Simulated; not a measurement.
# CHAl+ (doublet): inputs that go wrong

2 inputs are run for CHAl+ (doublet) as typed; the log has to tell whether the result can be used and what must change.

The runs use an electronic-structure code, Gaussian basis; the settings change from run to run.

21 further runs of the same task are left out: 9 that didn't finish, 12 set aside as unsound or not needed.

## (1) The geometry

The geometry is a PBE0/def2-TZVP stationary point (not a proven minimum) of the parent state, kept for this charge and spin.

3 atoms, charge 1, spin multiplicity 2.

Atoms are counted from 1 here; the program's logs count them from 0.

Bond lengths: Al1–C2 1.850 Å, C2–H3 1.096 Å. Angles: Al1–C2–H3 134.6°.

Coordinates:

| atom | x (Å) | y (Å) | z (Å) |
| --- | --- | --- | --- |
| Al1 | 0.00000 | 0.03368 | 0.62105 |
| C2 | 0.00000 | -0.12491 | -1.22263 |
| H3 | 0.00000 | 0.58679 | -2.05588 |

## (2) Try 1

File in.yaml:

```yaml
crystal:
  periodic: [false, false, false]
  atoms:
    - {symbol: Al, position_ang: [0.000000, 0.033682, 0.621048]}
    - {symbol: C, position_ang: [0.000000, -0.124908, -1.222629]}
    - {symbol: H, position_ang: [0.000000, 0.586788, -2.055880]}
basis:
  gaussian: {orbitals: 6-31G}
total_charge: 1
magnetization: {spin_polarized: false, initial_magnetization: 1}
hamiltonian: {pseudopotentials: {relativity: none}}
correlation: {method: ccsd_t, frozen_orbitals: {Al: 9}}
```

Started as:

```console
dft run in.yaml --threads 1 --pin off --events-out ev --progress --plain --max-ram 2393MiB
```

Log:

```text
Functional definition: HF
  name "HF"
  cite "Fock, Z. Phys. 61, 126 (1930) doi:10.1007/BF01340294"
  parent pbe
  exchange = exact_x
  correlation = 0
Error: "frozen_orbitals" has no count for C
```

It took 0.03 s on 1 thread of Arm Neoverse V1, shared host.

What is wrong: The run was refused. The frozen-orbital counts are incomplete or too large. Cure: leave frozen_orbitals out, or give each element a count that its core has.

## (3) Try 2

File in.yaml:

```yaml
crystal:
  periodic: [false, false, false]
  atoms:
    - {symbol: Al, position_ang: [0.000000, 0.033682, 0.621048]}
    - {symbol: C, position_ang: [0.000000, -0.124908, -1.222629]}
    - {symbol: H, position_ang: [0.000000, 0.586788, -2.055880]}
basis:
  gaussian: {orbitals: STO-3G}
total_charge: 1
magnetization: {spin_polarized: false, initial_magnetization: 1}
correlation: {active_space: {window: {electrons: 3, orbitals: 3}, states: [{multiplicity: 2, weights: [1, 1]}], root: 5}}
```

Same command.

Log:

```text
Error: the active space averages no state 5, counted from zero
```

Run time: 0.03 s. Hardware: 1 thread of Arm Neoverse V1, shared host.

What is wrong: The run was refused. The root asked for lies beyond the states averaged. Fix: average more states or name a lower root.

## (4) Summary

| try | level | ended | cause | time |
| --- | --- | --- | --- | --- |
| 1 | CCSD(T) on ROHF/6-31G | refused | the frozen-orbital counts are incomplete or too large | 0.03 s |
| 2 | CASSCF(3,3)/STO-3G | refused | the root asked for lies beyond the states averaged | 0.03 s |

2 refused.
